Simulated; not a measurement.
# Computed properties of SnS2

SnS$_{2}$:
```
CELL_PARAMETERS angstrom
      3.63224     0.00000     0.00000
     -1.81612     3.14561     0.00000
      0.00000     0.00000     5.70059
ATOMIC_POSITIONS crystal
  Sn 0.00000 0.00000 0.00000
  S  0.33333 0.66667 0.25735
  S  0.66667 0.33333 0.74265
```

Space group P-3m1 (No. 164), CdI2 type; conventional cell a = 3.6322 Å, b = 3.6322 Å, c = 5.7006 Å, α = 90.00°, β = 90.00°, γ = 120.00°.

Method: LDA in a plane-wave PAW code. The cell and atoms are relaxed at this level. Other levels are named where they apply.

### Cell and energy

* **Volume per atom**: 21.71 Å³
* **Density**: 4.66 g/cm³
* **Formation energy from the elements (no fitted shifts)**: -41 kJ/mol of atoms

### Electronic structure

- Band gap: 1.02 eV (indirect)
- Valence-band maximum: on the K–Γ line, 86 % of the way from K
- Conduction-band minimum: off the standard path, at k = (0.000, 0.443, 0.323) in fractions of the reciprocal vectors
- Smallest direct gap on the standard path: 1.57 eV
- Electron effective mass: 0.22, 0.36, 0.72 mₑ (principal values)
- Electron effective mass with spin–orbit coupling: 0.22, 0.36, 0.73 mₑ (principal values)
- Hole effective mass: 0.22, 3.9, 7.1 mₑ (principal values)
- Hole effective mass with spin–orbit coupling: 0.21, 4.3, 9.6 mₑ (principal values)
- HSE06 gap on the LDA cell: 2.08 eV
- Gap with spin–orbit coupling: 1.02 eV

### Mechanics

* **Bulk modulus (Birch–Murnaghan fit)**: 27.5 GPa
* **Pressure derivative B′**: 12.9
* **Elastic constants (relaxed ions, GPa)**: C11 = 134, C12 = 37.1, C13 = 16.7, C14 = -1.0, C33 = 29.7, C44 = 11.5
* **Mechanical stability**: stable (all eigenvalues of C positive)
* **Hill bulk and shear moduli**: 38.2 and 23.6 GPa
* **Young's modulus**: 58.7 GPa
* **Poisson's ratio**: 0.24
* **Debye temperature from the elastic constants**: 266 K

### Dielectric response

Electronic dielectric constant ε∞ (DFPT): 9.43 (xx = yy), 7.88 (zz)
Born charges (a third of the trace): Sn +3.99, S -1.99 e

### Charges

* **Bader charges**: Sn +1.45, S -0.73 e

Measured values beside these (the calculation is for a static lattice, so differences also hold thermal and zero-point effects unless the basis says static lattice):

| quantity | measured | LDA | basis and source |
|---|---|---|---|
| gap (eV) | 2.18 | 1.02 (1.02 with spin–orbit coupling); HSE06 2.08 | indirect; temperature not stated; as given in Joseph M. Gonzalez, Ivan I. Oleynik, Physical review. B. (2016), arXiv:1609.04381 |
| a (Å) | 3.646 | 3.632 | room temperature; as given in arXiv:1803.05430 |
| c (Å) | 5.893 | 5.701 | room temperature; as given in arXiv:1803.05430 |
| ΔH_f (eV/atom) | -0.53 | -0.43 | room temperature; 298 K; as given in Yubo Zhang, Daniil A. Kitchaev, Julia Yang et al., npj Computational Materials (2018), doi:10.1038/s41524-018-0065-z |

The LDA relaxation kept the symmetry of its start. A crystal of weakly bound layers computed without a dispersion correction: the cell and the soft elastic constants depend strongly on that. The references are the lowest solids computed at this level, not always the standard phases. Scalar-relativistic: spin–orbit coupling is off unless named, which matters more the heavier the elements.

Potentials: the later of the program's two PAW sets.
